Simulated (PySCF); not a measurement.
# F2 (fluorine): PBE0/cc-pVTZ

Aim: the vertical ionisation energy of F2 (fluorine) at PBE0/cc-pVTZ, from 2 runs. 

Program for the calculation: PySCF 2.14.0.

1 further run of the same task is left out (set aside as unsound or not needed). Runs told in other sessions of the task aren't counted.

**Measured values to compare with.**

From NIST CCCBDB; in doubt, as an older value, an estimate or one at odds with other calculations, for the gas: vertical ionisation energy 15.7 eV.

The runs below are set against these values where they give the same quantity.

## 1. Starting point

F2 has 2 atoms, charge 0, and is taken as a singlet. SMILES: `FF`. Geometry: relaxed at PBE0-D4/def2-TZVP.

Bond lengths: F1–F2 1.376 Å.

## 2. The energy at PBE0/cc-pVTZ

The input, run.py:

```python
from pyscf import gto, dft

molecule = gto.Mole()
molecule.atom = '''
F     -0.583900     0.212400    -0.295000
F      0.583900    -0.212400     0.295000
'''
molecule.verbose = 3
molecule.max_memory = 1860
molecule.spin = 0
molecule.basis = 'cc-pvtz'
molecule.build()

mf = dft.RKS(molecule)
mf.xc = 'pbe0'
mf.grids.level = 5
mf.conv_tol = 1e-10
mf.kernel()
if not mf.converged:
    mf = mf.newton().run(mf.mo_coeff, mf.mo_occ)

etot = mf.e_tot
print('E(%s) = %.9f' % ('PBE0', etot))
```

Launch:

```bash
OMP_NUM_THREADS=1 python run.py
```

Output:

```text
<dir> SyntaxWarning: invalid escape sequence '\W'
  S = {(paw_set(r)[0], bool(re.search(r"spin_orbit\W+true|paw_fr", str((r.get("files") or {}).get("input") or "")) or re.search("(?i)spin.orbit\W+(value\W+)?(true|yes)|value\W+spin-orbit", json.dumps(r.get("inputs"), default=str)))) for r in records}
converged SCF energy = -199.395379530865
E(PBE0) = -199.395379531
```

It took 2.8 s on 1 thread of Arm Neoverse V1, shared host; peak memory 0.28 GiB.

## 3. The doublet cation at the same level

The input, mol.xyz:

```xyz
2
F2
F     -0.583900     0.212400    -0.295000
F      0.583900    -0.212400     0.295000
```

The input, input.py:

```python
from pyscf import gto, dft

mol = gto.Mole()
mol.atom = 'mol.xyz'
mol.charge = 1
mol.verbose = 4
mol.spin = 1
mol.basis = 'cc-pvtz'
mol.max_memory = 1860
mol.build()

myscf = dft.UKS(mol)
myscf.xc = 'pbe0'
myscf.conv_tol = 1e-10
myscf.grids.level = 5
myscf.kernel()
if not myscf.converged:
    myscf = myscf.newton().run(myscf.mo_coeff, myscf.mo_occ)

etot = myscf.e_tot
print('Final energy', etot)
```

Launch:

```bash
OMP_NUM_THREADS=1 python input.py
```

Output:

```text
<dir> SyntaxWarning: invalid escape sequence '\W'
  S = {(paw_set(r)[0], bool(re.search(r"spin_orbit\W+true|paw_fr", str((r.get("files") or {}).get("input") or "")) or re.search("(?i)spin.orbit\W+(value\W+)?(true|yes)|value\W+spin-orbit", json.dumps(r.get("inputs"), default=str)))) for r in records}

PySCF version 2.14.0

[... 49 lines left out ...]
WARN: beta  nocc = 8  HOMO -0.407249280151025 >= LUMO -0.407249270376958
[... 38 lines left out ...]
converged SCF energy = -198.819907477702  <S^2> = 0.7534421  2S+1 = 2.0034391
Final energy -198.81990747770192
```

It took 5.1 s on 1 thread of Arm Neoverse V1, shared host; peak memory 0.29 GiB.

## 4. What came out

Level: PBE0/cc-pVTZ.

| quantity | value |
| --- | --- |
| singlet F2: total energy | -199.39538 Eh |
| singlet F2: dipole moment | 0.00 D |
| singlet F2: HOMO energy | -11.46 eV |
| singlet F2: LUMO energy | -3.05 eV |
| singlet F2: HOMO–LUMO gap | 8.41 eV |
| doublet cation: total energy | -198.81991 Eh |
| doublet cation: HOMO energy (highest over α and β) | -24.29 eV |
| doublet cation: LUMO energy (lowest over α and β) | -19.89 eV |
| doublet cation: ⟨S²⟩ | 0.753 |
| vertical ionisation energy (to the doublet cation) | 15.659 eV |

In words: The vertical ionisation energy comes to 15.66 eV (361 kcal/mol). The negative HOMO energy of the first species, 11.46 eV, lies 4.20 eV below that difference. The measured vertical value is 15.70 eV (NIST CCCBDB; in doubt, as an older value, an estimate or one at odds with other calculations): this level is 0.04 eV (0.3 %) too low.
